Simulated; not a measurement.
System: rock-salt LiI. Method: Hartree–Fock (plane waves, PAW).

Settings: plane-wave cutoff 460 eV, 8×8×8 k mesh, Fermi–Dirac smearing 0.01 eV, scalar-relativistic PAW data made under PBE.

The direct gap at Γ against volume; x = 100 ln(V/30.984 Å³). One gap is withheld.

| V (Å³/atom) | x | gap (eV) |
|---|---|---|
| 29.673 | -4.32 | 11.124 |
| 30.162 | -2.69 | 11.042 |
| 30.984 | 0.00 | 10.911 |
| 31.709 | 2.31 | 10.802 |
| 32.483 | 4.72 | ? |

Question: Fit a straight line to the rows shown, give the volume deformation potential and predict the withheld gap.

Answer: Means of the 4 rows: x̄ = -1.175, ȳ = 10.9697 eV. Σ(x − x̄)(y − ȳ) = -1.2482 and Σ(x − x̄)² = 25.712, so the slope is -0.0485 eV per unit of x, and dE_g/d ln V = -4.9 eV. At x = 4.72: 10.9697 + (-0.0485) × (4.72 − (-1.175)) = 10.684 eV. The run gives 10.693 eV, 0.009 eV above the line, as the curve bends the same way over all rows.

Measured, for comparison: band gap 6.4 eV (temperature not stated, not corrected to a static lattice, our sources range from 6.10 to 6.40; as tabulated in Aguado et al. (1998), arXiv:cond-mat/9809176).

Spin–orbit coupling is not included; with these elements it can move the gap by several tenths of an eV or more.

Note: the Hartree–Fock cell is over a tenth larger in volume than the published one. Hartree–Fock leaves out electron correlation, and with it the dispersion attraction between the large iodide ions.
